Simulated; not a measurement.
# CH2S: geometry optimisation from a Python script

A script is to give a geometry optimisation; the system is CH2S. SMILES: C=S.

All numbers are computed with an electronic-structure code, driven from Python. Level of theory: r2SCAN/6-31G*.

**Measured values to compare with.**

Thioformaldehyde, $\mathrm{H_2CS}$: gas-phase measurements on the free molecule

The rotational constants of the ground vibrational state are the best established values. For the main isotopologue, made by pyrolysis of trimethylene sulfide, a combined fit of rotational and infrared data in Watson's S reduction gives $(B+C)/2 = 17175.74627 \pm 0.00015$ MHz, $(B-C)/4 = 261.624045 \pm 0.000017$ MHz and $A-(B+C)/2 = 274437.607 \pm 0.011$ MHz [2]. Uncertainties here and below are one standard deviation where they come from the fits. The separate constants are $A_0 = 291613.34$, $B_0 = 17698.994$ and $C_0 = 16652.498$ MHz [1].

For $\mathrm{H_2C^{34}S}$, $(B+C)/2$ is $16882.91166 \pm 0.00011$ MHz and $A-(B+C)/2$ is $274729.46 \pm 0.19$ MHz [2]. $\mathrm{H_2{}^{13}CS}$ has $B_0 = 16998.786$ and $C_0 = 16031.192$ MHz, and HDCS has $A_0 = 202715.3$, $B_0 = 16110.811$ and $C_0 = 14891.548$ MHz [1].

One shift is decisive when these constants are set beside a calculated geometry. The equilibrium constants are larger than the ground-state ones, by about 1 % in $A$ and about half a percent in $B$ and $C$, which is far more than the experimental uncertainty.

Four fundamentals of the main isotopologue come from the combined fit, which treats their upper states as interacting [2]:
- $\nu_4$ (out-of-plane bend): $990.182588 \pm 0.000019$ cm$^{-1}$
- $\nu_6$ ($\mathrm{CH_2}$ rock): $991.020207 \pm 0.000019$ cm$^{-1}$
- $\nu_3$ (C=S stretch): $1059.205183 \pm 0.000017$ cm$^{-1}$
- $\nu_2$ ($\mathrm{CH_2}$ bend): $1455.495737 \pm 0.000025$ cm$^{-1}$

The $\nu_4$ and $\nu_6$ levels lie only 0.84 cm$^{-1}$ apart, so a calculation can easily reverse their order.

The $\mathrm{CH_2}$ stretches, quoted from earlier infrared work, are at 2971.03 cm$^{-1}$ ($\nu_1$, symmetric) and 3024.62 cm$^{-1}$ ($\nu_5$, antisymmetric) [2]. Harmonic values for these two modes lie higher, by roughly 4 to 5 %.

Hyperfine structure in the rotational spectrum of $\mathrm{H_2C^{33}S}$ gives the $^{33}$S quadrupole coupling constants $\chi_{aa} = -11.889 \pm 0.012$, $\chi_{bb} = 49.967 \pm 0.016$ and $\chi_{cc} = -38.078 \pm 0.016$ MHz [1]. The tensor is traceless, so only two of the three are independent.

Two effective structures agree within their uncertainties. The $r_{I,\epsilon}$ fit to ground-state moments of inertia of several isotopologues gives $r(\mathrm{CS}) = 161.025 \pm 0.030$ pm, $r(\mathrm{CH}) = 109.246 \pm 0.021$ pm and an H–C–S angle of $121.562 \pm 0.012^\circ$ [1]. An earlier substitution structure, quoted in the same paper, has $161.08 \pm 0.09$ pm, $109.25 \pm 0.09$ pm and $121.57 \pm 0.03^\circ$ [1]. Neither is an equilibrium geometry.

The dipole moment, which lies along the $a$ axis, is 1.6491 D, a value that both papers take from earlier work [1][2].

The least secure value is $\nu_4$ of $\mathrm{H_2C^{34}S}$, $990.02140 \pm 0.00011$ cm$^{-1}$, obtained from Coriolis perturbations in the rotational spectrum [2]. The energies of the other three excited states were estimated and held fixed in that analysis [2]. The quoted uncertainty therefore depends on those estimates, and the true one is probably larger.

Sources

[1] "Laboratory spectroscopic study of isotopic thioformaldehyde, H$_{2}$CS, and determination of its equilibrium structure" (2018, arXiv:1812.01554)
[2] "Rotational spectroscopy of the thioformaldehyde isotopologues H$_2$CS and H$_2$C$^{34}$S in four interacting excited vibrational states and an account on the rotational spectrum of thioketene, H$_2$CCS" (2023, arXiv:2309.08992)

The values used for the comparison:

NIST CCCBDB Release 22 (SRD 101), experimental dipoles reports, for the gas of CH2S: dipole moment 1.647 D.

The results are compared with them further down.

### 1 Starting point

Bond lengths: C1–S2 1.670 Å, C1–H3 1.102 Å, C1–H4 1.102 Å. Angles: S2–C1–H3 122.4°, S2–C1–H4 122.4°, H3–C1–H4 115.1°.

The script reads ch2s.xyz:

```xyz
4

C    -0.11790    0.01440    0.02760
S     1.49690   -0.18300   -0.35020
H    -0.71200    0.86550   -0.34310
H    -0.66710   -0.69680    0.66570
```

### 2 The script

opt_ch2s.py reads:

```python
"""Geometry optimisation of CH2S."""

import argparse
import itertools

import dft as az
from ase.data import atomic_numbers, covalent_radii
import numpy as np

parser = argparse.ArgumentParser(description="Geometry optimisation of CH2S.")
parser.add_argument("--basis", default="6-31G*", help="basis")
parser.add_argument("--functional", default="r2scan", help="exchange-correlation functional")
args = parser.parse_args()


def main() -> None:
    molecule = az.Crystal.molecule_from_extxyz("ch2s.xyz")

    calc = molecule.calculation().basis(gaussian=args.basis).functional(args.functional)
    symbols = [site.symbol for site in molecule.cartesian_sites]
    start = np.array([site.position_ang for site in molecule.cartesian_sites], dtype=float)
    report = calc.relax(force_tolerance=0.02).run().report
    end = np.array(report["positions_ang"])

    print("reference energy %16.6f eV" % report["reference_energy_ev"])
    print("total energy     %16.6f eV" % report["free_energy_ev"])
    print("occupied orbitals outside the frozen core (up, down):", report["n_occupied"], " frozen:", report["n_frozen"], " virtual:", report["n_virtual"])

    # pairs closer than 1.2 times the sum of covalent radii, before or after
    radius = [covalent_radii[atomic_numbers[s]] for s in symbols]
    span = lambda where, i, j: np.linalg.norm(where[i] - where[j])
    bonded = [(i, j) for i, j in itertools.combinations(range(len(symbols)), 2) if min(span(start, i, j), span(end, i, j)) < 1.2 * (radius[i] + radius[j])]
    print("pair        before    after (A)")
    for i, j in bonded:
        print(f"{symbols[i]}{i}-{symbols[j]}{j}".ljust(10), f"{span(start, i, j):8.4f} {span(end, i, j):8.4f}")

    charges = report["charge_distribution"]
    dipole = np.array(charges["dipole_moment_e_ang"]) * 4.803205
    print("dipole (D): {:.3f} {:.3f} {:.3f}, length {:.3f}".format(*dipole, np.linalg.norm(dipole)))
    print("atom  Mulliken   Lowdin")
    for symbol, m, l in zip(symbols, charges["mulliken_charges_e"], charges["lowdin_charges_e"]):
        print(f"{symbol:4s} {m:9.3f} {l:8.3f}")


if __name__ == "__main__":
    main()
```

### 3 Running it

The run is started by

```
$ python opt_ch2s.py
```

What it wrote:

```text
reference energy    -11901.912707 eV
total energy        -11901.912707 eV
occupied orbitals outside the frozen core (up, down): [12, 12]  frozen: 0  virtual: [26, 26]
pair        before    after (A)
C0-S1        1.6701   1.6162
C0-H2        1.1022   1.0952
C0-H3        1.1021   1.0952
dipole (D): -1.860 0.227 0.435, length 1.924
atom  Mulliken   Lowdin
C       -0.409   -0.350
S       -0.020    0.090
H        0.214    0.130
H        0.214    0.130
```

It took 10 s on 1 thread of Intel Xeon Platinum 8488C (Sapphire Rapids), shared host; peak memory 0.18 GiB.

Lines on the test bed's own set-up are left out of the output.

A comment line of the script is reworded here; the code is as run.

### 4 What the engine kept of the run

The report of the run holds:

| item | value |
| --- | --- |
| SCF cycles in all | 60 |
| orbitals | 38 |
| total energy (eV) | -11901.91271 |

### 5 The relaxation, step by step

Step by step:

```
step  energy from step 1 (eV)  largest force component (eV/Å)
   1                   0.0000                          1.9902
   2                  -0.0486                          0.9261
   3                  -0.0600                          0.0590
   4                  -0.0603                          0.0289
   5                  -0.0604                          0.0004
```

Step 1 is the start.

Before: Bond lengths: C1–S2 1.670 Å, C1–H3 1.102 Å, C1–H4 1.102 Å. Angles: S2–C1–H3 122.4°, S2–C1–H4 122.4°, H3–C1–H4 115.1°.

After: Bond lengths: C1–S2 1.616 Å, C1–H3 1.095 Å, C1–H4 1.095 Å. Angles: S2–C1–H3 122.3°, S2–C1–H4 122.3°, H3–C1–H4 115.4°.

### 6 Results

| quantity | value |
| --- | --- |
| total energy | -11901.9127 eV |
| dipole moment | 1.92 D |
| moves of the relaxation | 4 |
| energy gained | 0.060 eV |
| last largest force component | 0.0004 eV/Å |

**Reading.** The relaxation took 4 moves; the largest shift is 0.043 Å, of atom 2 (S). Against the measured dipole moment of CH2S, 1.647 D (NIST CCCBDB Release 22 (SRD 101), experimental dipoles), the calculated 1.92 D is off by +16.8 %. Reading the output:
- The end point is the stationary point reached from this start; no frequency run checks that it is a minimum, and the basis set is modest.
- The Löwdin charges here are taken after orthogonalising the functions within each atom; they differ from plain Löwdin charges, and their signs can be unphysical.
